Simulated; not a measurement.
ZnS (zinc blende, space group No. 216), LDA (plane waves, PAW), all energies at zero smearing, with the estimated change up to a 700 eV cutoff added, with one set of potentials and settings (totals compare only within such a set). Cell of 2 atoms (1 Zn, 1 S): -4117.447 eV.

```tsv
element	reference phase	E (eV/atom)
Zn	P6_3/mmc, 2 atoms in the cell	-3246.2689
S	Fddd, 32 atoms in the cell	-869.4936
```

Formation energy per atom, worked out: (-4117.447 − 1×(-3246.2689) − 1×(-869.4936))/2 = -0.842 eV/atom (-81 kJ per mol of atoms), at 0 K, without zero-point energy or fitted corrections.

Measured, for comparison: ΔH_f (eV/atom) -1.07 [room temperature; 298 K; as given in Yubo Zhang, Daniil A. Kitchaev, Julia Yang et al., npj Computational Materials (2018), doi:10.1038/s41524-018-0065-z] against -0.84. The calculation is for a static lattice.

Space group F-43m (zinc blende). Symmetry was held in the LDA relaxation; phonons on a q-mesh show no instability. The references are the lowest solids computed at this level, not always the standard phases.

Potentials: the earlier of the program's two PAW sets. The files were generated under PBE; for other functionals the program regenerates the frozen cores, and for LDA and PBEsol the local potential too.
